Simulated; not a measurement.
Results of r²SCAN-D4 (PAW) for 1T (CdI2-type) ZrS₂.

Settings: plane-wave cutoff 500 eV, 12×12×6 k mesh (along the axes of the cell as run), gaussian smearing 0.02 eV, scalar-relativistic PAW data made under PBE.

Computed at the level's own relaxed cell.

Question: Give the computed volume per atom, equilibrium lattice constant a and c axis length.

Answer: 
volume per atom: 23.20 Å³/atom
equilibrium lattice constant a: 3.680 Å
c axis length: 5.933 Å

Measured, for comparison: lattice constant a 3.662 Å (temperature not stated, not corrected to a static lattice; as tabulated in Björkman (2014), arXiv:1406.2436); lattice parameter c 5.805 Å (temperature not stated, zero-point anharmonic expansion removed (computed with revB86b-DF2); no thermal correction; as tabulated in Björkman (2014), arXiv:1406.2436). Computed (rounded) less measured: lattice constant a +0.5 %, lattice parameter c +2.2 %.

It cost about 90 core-seconds (a rough figure) of CPU time.
